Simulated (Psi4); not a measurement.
# C2H4O (acetaldehyde) at r2SCAN/def2-SVPD

What is the vertical electron affinity of C2H4O (acetaldehyde) at r2SCAN/def2-SVPD? 

The calculation is run with Psi4 1.11.

6 further runs of the same task are left out: 4 that didn't finish, 2 set aside as unsound or not needed. Runs told in other sessions of the task aren't counted.

**Experimental background.**

From NIST CCCBDB, for the gas: dipole moment 2.69 D.

How close the calculation comes is told below.

## Step 1: The structure to begin with

C2H4O: 7 atoms, total charge 0, spin state singlet. As SMILES, `CC=O`. Geometry: relaxed at PBE0-D4/def2-TZVP.

Bond lengths: C1–C2 1.494 Å, C2–O3 1.200 Å, C1–H4 1.095 Å, C1–H5 1.089 Å, C1–H6 1.095 Å, C2–H7 1.113 Å. Angles: C1–C2–O3 124.8°, C1–C2–H7 115.0°, O3–C2–H7 120.2°, C2–C1–H4 109.4°, C2–C1–H5 110.9°, C2–C1–H6 109.4°, H4–C1–H5 110.2°, H4–C1–H6 106.5°, H5–C1–H6 110.2°.

## Step 2: Energy and gradient at r2SCAN/def2-SVPD

The input, job.json:

```json
{
  "schema_name": "qcschema_input",
  "schema_version": 1,
  "molecule": {
    "schema_name": "qcschema_molecule",
    "schema_version": 2,
    "symbols": ["C", "C", "O", "H", "H", "H", "H"],
    "geometry": [-0.9446174, 0.60278484, -0.48411004, 1.26226146, -0.7996754, 0.58180888, 2.94653656, -1.68743094, -0.64955556, -2.6965258, -0.3422483, 0.0786693, -0.82403397, 0.71461883, -2.53548334, -1.01168378, 2.50201629, 0.33279967, 1.26806292, -0.99006531, 2.67590888],
    "molecular_charge": 0,
    "molecular_multiplicity": 1,
    "fix_symmetry": "c1",
    "fix_com": true,
    "fix_orientation": true
  },
  "driver": "gradient",
  "model": {
    "method": "r2scan",
    "basis": "def2-SVPD"
  },
  "keywords": {
    "puream": true,
    "e_convergence": 1e-09,
    "d_convergence": 1e-08,
    "scf_type": "pk",
    "dft_radial_points": 99,
    "dft_spherical_points": 590,
    "scf_properties": ["MAYER_INDICES", "QUADRUPOLE", "DIPOLE"]
  }
}
```

On the command line:

```sh
$ psi4 --qcschema job.json -n 1 --memory 2200MB
```

stdout:

```text
Psi4 1.11 release

gradient() will perform analytic gradient computation.

   => Loading Basis Set <=

    Name: DEF2-SVPD
    Role: ORBITAL
    Keyword: BASIS

         ---------------------------------------------------------
                                   SCF
                              RKS Reference
                        1 Threads,   2098 MiB Core
         ---------------------------------------------------------

  ==> Geometry <==

    Molecular point group: c1
    Full point group: C1

    Geometry (in Bohr), charge = 0, multiplicity = 1:

       Center              X                  Y                   Z               Mass
    ------------   -----------------  -----------------  -----------------  -----------------
         C           -0.944617400000     0.602784840000    -0.484110040000    12.000000000000
         C            1.262261460000    -0.799675400000     0.581808880000    12.000000000000
         O            2.946536560000    -1.687430940000    -0.649555560000    15.994914619570
         H           -2.696525800000    -0.342248300000     0.078669300000     1.007825032230
         H           -0.824033970000     0.714618830000    -2.535483340000     1.007825032230
         H           -1.011683780000     2.502016290000     0.332799670000     1.007825032230
         H            1.268062920000    -0.990065310000     2.675908880000     1.007825032230

  Running in c1 symmetry.

  Rotational constants: A =      1.85791  B =      0.24527  C =      0.22567 [cm^-1]
  Rotational constants: A =  55698.77718  B =   7352.99553  C =   6765.26803 [MHz]
  Nuclear repulsion =   69.998184096392080

  Charge       = 0
  Multiplicity = 1
  Electrons    = 24
  Nalpha       = 12
  Nbeta        = 12

  ==> Algorithm <==

  SCF Algorithm Type is PK.
  DIIS enabled.
  MOM disabled.
  Fractional occupation disabled.
  Guess Type is SAD.
  Energy threshold   = 1.00e-09
  Density threshold  = 1.00e-08
  Integral threshold = 1.00e-12

  ==> Primary Basis <==

  Basis Set: DEF2-SVPD
    Blend: DEF2-SVPD
    Number of shells: 41
    Number of basis functions: 95
    Number of Cartesian functions: 101
    Spherical Harmonics?: true
    Max angular momentum: 2

  ==> DFT Potential <==

   => LibXC <=

    Version 7.1.2

   => Composite Functional: R2SCAN <=

    r2SCAN Meta-GGA XC Functional  (0.1021/acs.jpclett.0c02405)

    Deriv               =              1
    GGA                 =           TRUE
    Meta                =           TRUE

    Exchange Hybrid     =          FALSE
    MP2 Hybrid          =          FALSE

   => Exchange Functionals <=

    1.0000   XC_MGGA_X_R2SCAN

   => Correlation Functionals <=

    1.0000   XC_MGGA_C_R2SCAN

   => LibXC Density Thresholds  <==

    XC_MGGA_C_R2SCAN:  1.00E-15
    XC_MGGA_X_R2SCAN:  1.00E-11

   => Molecular Quadrature <=

    Radial Scheme          =       TREUTLER
    Pruning Scheme         =           NONE
    Nuclear Scheme         =       TREUTLER

    Blocking Scheme        =         OCTREE
    BS radius alpha        =              1
    Pruning alpha          =              1
    Radial Points          =             99
    Spherical Points       =            590
    Total Points           =         391126
    Total Blocks           =           2823
    Max Points             =            256
    Max Functions          =             95
    Weights Tolerance      =       1.00E-15

  ==> Integral Setup <==

  Using in-core PK algorithm.
   Calculation information:
      Number of atoms:                   7
      Number of AO shells:              41
      Number of primitives:             67
      Number of atomic orbitals:       101
      Number of basis functions:        95

      Integral cutoff                 1.00e-12
      Number of threads:                 1

  Performing in-core PK
  Using 20798160 doubles for integral storage.
  We computed 369801 shell quartets total.
  Whereas there are 371091 unique shell quartets.

  ==> DiskJK: Disk-Based J/K Matrices <==

    J tasked:                  Yes
    K tasked:                   No
    wK tasked:                  No
    Memory [MiB]:              621
    Schwarz Cutoff:          1E-12

  Cached 33.3% of DFT collocation blocks in 0.839 [GiB].

  Minimum eigenvalue in the overlap matrix is 2.9558489566E-04.
  Reciprocal condition number of the overlap matrix is 3.2640708380E-05.
    Using symmetric orthogonalization.

  ==> Pre-Iterations <==

  SCF Guess: Superposition of Atomic Densities via on-the-fly atomic UHF (no occupation information).

   -------------------------
    Irrep   Nso     Nmo
   -------------------------
     A         95      95
   -------------------------
    Total      95      95
   -------------------------

  ==> Iterations <==

                        Total Energy        Delta E     RMS |[F,P]|

   @RKS iter SAD:  -153.17167183858467   -1.53172e+02   0.00000e+00
   @RKS iter   1:  -153.37357583124344   -2.01904e-01   7.74466e-03 DIIS/ADIIS
   @RKS iter   2:  -152.99646752582117    3.77108e-01   1.22185e-02 DIIS/ADIIS
   @RKS iter   3:  -153.57686906981382   -5.80402e-01   3.77035e-03 DIIS/ADIIS
   @RKS iter   4:  -153.63154705975734   -5.46780e-02   8.18871e-04 DIIS/ADIIS
   @RKS iter   5:  -153.63414681930618   -2.59976e-03   1.15861e-04 DIIS/ADIIS
   @RKS iter   6:  -153.63421142236976   -6.46031e-05   2.89448e-05 DIIS
   @RKS iter   7:  -153.63421440859565   -2.98623e-06   9.83506e-06 DIIS
   @RKS iter   8:  -153.63421483977467   -4.31179e-07   1.62626e-06 DIIS
   @RKS iter   9:  -153.63421485248608   -1.27114e-08   1.84036e-07 DIIS
   @RKS iter  10:  -153.63421485266213   -1.76044e-10   4.23401e-08 DIIS
   @RKS iter  11:  -153.63421485267205   -9.91918e-12   5.12432e-09 DIIS
  Energy and wave function converged.

  ==> Post-Iterations <==

   Electrons on quadrature grid:
      Ntotal   =   23.9999995135 ; deviation = -4.865e-07

    Orbital Energies [Eh]
    ---------------------

    Doubly Occupied:

       1A    -18.972514     2A    -10.146921     3A    -10.064497
       4A     -1.011593     5A     -0.721598     6A     -0.547108
       7A     -0.452086     8A     -0.423647     9A     -0.409858
      10A     -0.372099    11A     -0.347597    12A     -0.230397

    Virtual:

      13A     -0.062835    14A      0.038174    15A      0.067890
      16A      0.104585    17A      0.105972    18A      0.114668
      19A      0.131213    20A      0.138190    21A      0.163321
      22A      0.191533    23A      0.191765    24A      0.206512
      25A      0.222297    26A      0.271890    27A      0.287389
      28A      0.297198    29A      0.300347    30A      0.356277
      31A      0.368217    32A      0.370214    33A      0.387836
      34A      0.392266    35A      0.396923    36A      0.416986
      37A      0.437342    38A      0.447489    39A      0.464012
      40A      0.476665    41A      0.478641    42A      0.502703
      43A      0.513004    44A      0.519722    45A      0.568454
      46A      0.581858    47A      0.587419    48A      0.622968
      49A      0.678324    50A      0.702312    51A      0.719848
      52A      0.723498    53A      0.829400    54A      0.837232
      55A      0.897570    56A      0.933899    57A      0.980181
      58A      0.982141    59A      1.018241    60A      1.025946
      61A      1.027375    62A      1.119323    63A      1.214168
      64A      1.260275    65A      1.496087    66A      1.521075
      67A      1.535595    68A      1.580231    69A      1.583154
      70A      1.667897    71A      1.702424    72A      1.784252
      73A      1.817833    74A      1.885819    75A      1.925852
      76A      1.944498    77A      1.950173    78A      2.020005
      79A      2.059643    80A      2.107191    81A      2.262817
      82A      2.281062    83A      2.505066    84A      2.530995
      85A      2.581545    86A      2.642958    87A      2.803075
      88A      2.877087    89A      2.901885    90A      3.062801
      91A      3.074360    92A      3.140070    93A      3.231138
      94A      3.497217    95A      3.772377

    Final Occupation by Irrep:
              A
    DOCC [    12 ]
    NA   [    12 ]
    NB   [    12 ]

  @RKS Final Energy:  -153.63421485267205

   => Energetics <=

    Nuclear Repulsion Energy =             69.9981840963920803
    One-Electron Energy =                -346.3368665837800791
    Two-Electron Energy =                 143.4746724469157471
    DFT Exchange-Correlation Energy =     -20.7702048121998182
    Empirical Dispersion Energy =           0.0000000000000000
    VV10 Nonlocal Energy =                  0.0000000000000000
    Total Energy =                       -153.6342148526720450

Computation Completed

Properties will be evaluated at   0.000000,   0.000000,   0.000000 [a0]

Properties computed using the SCF density matrix

 Multipole Moments:

 ------------------------------------------------------------------------------------
     Multipole            Electronic (a.u.)      Nuclear  (a.u.)        Total (a.u.)
 ------------------------------------------------------------------------------------

 L = 1.  Multiply by 2.5417464519 to convert [e a0] to [Debye]
 Dipole X            :        -23.1347636           22.2139762           -0.9207874
 Dipole Y            :         13.3042830          -12.7964694            0.5078136
 Dipole Z            :          4.4797588           -4.0583569            0.4214019
 Magnitude           :                                                    1.1328299

 L = 2.  Multiply by 1.3450342976 to convert [e a0^2] to [Debye ang]
 Quadrupole XX       :       -111.7371204           94.9520288          -16.7850916
 Quadrupole XY       :         54.6495301          -52.7021218            1.9474083
 Quadrupole XZ       :          4.4097191           -3.2276281            1.1820910
 Quadrupole YY       :        -51.0774691           36.6644961          -14.4129730
 Quadrupole YZ       :         -1.2433727            0.5707236           -0.6726491
 Quadrupole ZZ       :        -34.1468184           20.5186726          -13.6281458
 Traceless XX        :        -46.0833178           44.2402963           -1.8430215
 Traceless YY        :         14.5763335          -14.0472364            0.5290971
 Traceless ZZ        :         31.5069842          -30.1930599            1.3139244

 ------------------------------------------------------------------------------------

  Mayer Bond Indices:

  Irrep: 1 Size: 7 x 7

                 1                   2                   3                   4                   5

    1     0.00000000000000     1.22224638609742     0.06013394323878     0.84451963905048     0.91347457922697
    2     1.22224638609742     0.00000000000000     1.95762598488801     0.10084645012382     0.20031634619446
    3     0.06013394323878     1.95762598488801     0.00000000000000     0.01209925517719    -0.01309612171139
    4     0.84451963905048     0.10084645012382     0.01209925517719     0.00000000000000     0.05989446098779
    5     0.91347457922697     0.20031634619446    -0.01309612171139     0.05989446098779     0.00000000000000
    6     0.84452738553600     0.10085540999062     0.01209829660874     0.07766245798332     0.05989321192228
    7     0.02394218298616     1.08111026897530     0.02977378158508    -0.01559760347634     0.01055849092774

                 6                   7

    1     0.84452738553600     0.02394218298616
    2     0.10085540999062     1.08111026897530
    3     0.01209829660874     0.02977378158508
    4     0.07766245798332    -0.01559760347634
    5     0.05989321192228     0.01055849092774
    6     0.00000000000000    -0.01560656604237
    7    -0.01560656604237     0.00000000000000

  Atomic Valences:

 #  #
 Irrep: 1
      1:    3.908844116135803
      2:    4.663000846269638
      3:    2.058635139786414
      4:    1.079424659846258
      5:    1.231040967547850
      6:    1.079430195998589
      7:    1.114180554955574

	total time  =         52 seconds =       0.87 minutes

         ------------------------------------------------------------
                                   SCF GRAD
         ------------------------------------------------------------

  ==> Geometry <==

    Molecular point group: c1
    Full point group: C1

    Geometry (in Bohr), charge = 0, multiplicity = 1:

       Center              X                  Y                   Z               Mass
    ------------   -----------------  -----------------  -----------------  -----------------
         C           -0.944617400000     0.602784840000    -0.484110040000    12.000000000000
         C            1.262261460000    -0.799675400000     0.581808880000    12.000000000000
         O            2.946536560000    -1.687430940000    -0.649555560000    15.994914619570
         H           -2.696525800000    -0.342248300000     0.078669300000     1.007825032230
         H           -0.824033970000     0.714618830000    -2.535483340000     1.007825032230
         H           -1.011683780000     2.502016290000     0.332799670000     1.007825032230
         H            1.268062920000    -0.990065310000     2.675908880000     1.007825032230

  Nuclear repulsion =   69.998184096392080

  ==> Basis Set <==

  Basis Set: DEF2-SVPD
    Blend: DEF2-SVPD
    Number of shells: 41
    Number of basis functions: 95
    Number of Cartesian functions: 101
    Spherical Harmonics?: true
    Max angular momentum: 2

  ==> DirectJKGrad: Integral-Direct SCF Gradients <==

    Gradient:                    1
    J tasked:                  Yes
    K tasked:                   No
    wK tasked:                  No
    Integrals threads:           1
    Schwarz Cutoff:          1E-12

  ==> DFT Potential <==

   => LibXC <=

    Version 7.1.2

   => Composite Functional: R2SCAN <=

    r2SCAN Meta-GGA XC Functional  (0.1021/acs.jpclett.0c02405)

    Deriv               =              1
    GGA                 =           TRUE
    Meta                =           TRUE

    Exchange Hybrid     =          FALSE
    MP2 Hybrid          =          FALSE

   => Exchange Functionals <=

    1.0000   XC_MGGA_X_R2SCAN

   => Correlation Functionals <=

    1.0000   XC_MGGA_C_R2SCAN

   => LibXC Density Thresholds  <==

    XC_MGGA_C_R2SCAN:  1.00E-15
    XC_MGGA_X_R2SCAN:  1.00E-11

   => Molecular Quadrature <=

    Radial Scheme          =       TREUTLER
    Pruning Scheme         =           NONE
    Nuclear Scheme         =       TREUTLER

    Blocking Scheme        =         OCTREE
    BS radius alpha        =              1
    Pruning alpha          =              1
    Radial Points          =             99
    Spherical Points       =            590
    Total Points           =         391126
    Total Blocks           =           2823
    Max Points             =            256
    Max Functions          =             95
    Weights Tolerance      =       1.00E-15

  -Total Gradient:
     Atom            X                  Y                   Z
    ------   -----------------  -----------------  -----------------
       1       -0.001871324364     0.001086267959     0.000304685147
       2        0.008611330428    -0.004833162142    -0.003001551488
       3       -0.011396238862     0.006007488282     0.008328173269
       4        0.004303399693     0.001927287024    -0.001743550667
       5       -0.000282326260    -0.000284102313     0.005045733899
       6        0.000537994181    -0.004438096492    -0.002312325015
       7        0.000158445179     0.000498726662    -0.006629164398

	total time  =          8 seconds =       0.13 minutes

    Psi4 run time: 0:01:00.07
```

The result, in JSON:

```text
{
 "driver": "gradient",
 "model": {
  "method": "r2scan",
  "basis": "def2-SVPD"
 },
 "success": true,
 "return_result": [-0.001871324363500848, 0.0010862679589176694, 0.00030468514736306865, 0.008611330428404201, -0.004833162141598249, -0.0030015514882124616, -0.011396238861526908, 0.006007488282067708, 0.008328173269134154, 0.004303399693355192, 0.0019272870235001183, -0.0017435506673854628, -0.00028232625999913274, -0.0002841023134720934, 0.0050457338988291744, 0.0005379941814823638, -0.004438096491688803, -0.002312325014849126, 0.00015844517893970865, 0.0004987266620139208, -0.006629164398131271],
 "properties": {
  "calcinfo_nbasis": 95,
  "calcinfo_nmo": 95,
  "calcinfo_nalpha": 12,
  "calcinfo_nbeta": 12,
  "calcinfo_natom": 7,
  "nuclear_repulsion_energy": 69.99818409639208,
  "return_energy": -153.63421485267205,
  "return_gradient": [-0.001871324363500848, 0.0010862679589176694, 0.00030468514736306865, 0.008611330428404201, -0.004833162141598249, -0.0030015514882124616, -0.011396238861526908, 0.006007488282067708, 0.008328173269134154, 0.004303399693355192, 0.0019272870235001183, -0.0017435506673854628, -0.00028232625999913274, -0.0002841023134720934, 0.0050457338988291744, 0.0005379941814823638, -0.004438096491688803, -0.002312325014849126, 0.00015844517893970865, 0.0004987266620139208, -0.006629164398131271],
  "scf_one_electron_energy": -346.3368665837801,
  "scf_two_electron_energy": 143.47467244691575,
  "scf_xc_energy": -20.770204812199818,
  "scf_dipole_moment": [-0.920787368440056, 0.5078136338478956, 0.4214018712566894],
  "scf_total_energy": -153.63421485267205,
  "scf_total_gradient": [-0.001871324363500848, 0.0010862679589176694, 0.00030468514736306865, 0.008611330428404201, -0.004833162141598249, -0.0030015514882124616, -0.011396238861526908, 0.006007488282067708, 0.008328173269134154, 0.004303399693355192, 0.0019272870235001183, -0.0017435506673854628, -0.00028232625999913274, -0.0002841023134720934, 0.0050457338988291744, 0.0005379941814823638, -0.004438096491688803, -0.002312325014849126, 0.00015844517893970865, 0.0004987266620139208, -0.006629164398131271],
  "scf_iterations": 11
 }
}
```

Run time: 62 s. Hardware: 1 thread of Intel Xeon Platinum 8259CL at 2.50GHz (Skylake/Cascade Lake), shared host; peak memory 1.2 GiB.

[end of part 1 of 2]
